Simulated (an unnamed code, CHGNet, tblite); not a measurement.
How well does each level of theory give the lattice parameter a of chalcopyrite ZnSiP2?

Reference value: 5.399 Å (measured, 293 K, no zero-point or thermal correction; as tabulated in Martinez et al. (2015), arXiv:1506.05371).

Task: Put these levels in order of the lattice parameter a that they give for chalcopyrite ZnSiP2, smallest first: CHGNet 0.3.0 (CHGNet), GFN1-xTB (tblite), HSE06 (unnamed code), LDA (unnamed code), PBEsol (unnamed code).

Result: LDA (5.306 Å), PBEsol (5.353 Å), HSE06 (5.402 Å), CHGNet 0.3.0 (5.426 Å), GFN1-xTB (5.673 Å)

Differences against the reference: GFN1-xTB +5.08 %, CHGNet 0.3.0 +0.50 %, LDA -1.72 %, PBEsol -0.85 %, HSE06 +0.06 %.

The measured value isn't corrected to a static lattice, so vibrations enter the comparison. A static lattice is as a rule a little smaller than the measured one.  GFN1-xTB: the method was fitted mainly to molecules. GFN1-xTB: the run uses a supercell at the zone centre in place of a k mesh. Cutoffs and k meshes differ between the levels. The unnamed code's density-functional and Hartree–Fock values are scalar-relativistic unless marked +SOC, with PAW data made under PBE.

Machine-learned potentials (CHGNet 0.3.0) are trained on DFT data, which may include these solids.

Differences are worked out from the printed values.
